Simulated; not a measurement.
# Al: computed property card

Al:
Space group Fm-3m (No. 225); a = 3.992 Å, b = 3.992 Å, c = 3.992 Å, α = 90.00°, β = 90.00°, γ = 90.00°

```json
[
 {"atom": "Al", "site": "4a", "symmetry": "m-3m", "x": "0.0000", "y": "0.0000", "z": "0.0000"}
]
```
(The calculation used a cell of 1 atom; values per cell refer to that cell.)

Space group Fm-3m (No. 225), fcc (Cu type); conventional cell a = 3.992 Å, b = 3.992 Å, c = 3.992 Å, α = 90.00°, β = 90.00°, γ = 90.00°.

Method: the unnamed program at the r²SCAN level (PAW). Structure relaxed to zero pressure with the same functional. Other levels are named where they apply.

### Cell and energy

- Volume per atom: 15.90 Å³
- Density: 2.82 g/cm³

### Electronic structure

Electronic character: metallic (no gap)
Density of states at the Fermi level: 0.34 states/eV per atom (mean over ±0.08 eV)

Measured values beside these (the calculation is for a static lattice, so differences also hold thermal and zero-point effects unless the basis says static lattice):

```tsv
quantity	measured	r²SCAN	basis and source
a (Å)	4.018	3.992	static lattice; 0 K; static lattice: zero-point anharmonic expansion removed; as given in Daniel Mejia-Rodriguez, S. B. Trickey, Physical review. B. (2018), arXiv:1807.09216
```

The cell was relaxed with r²SCAN under the symmetry of its start.

Potentials: the later of the program's two PAW sets.
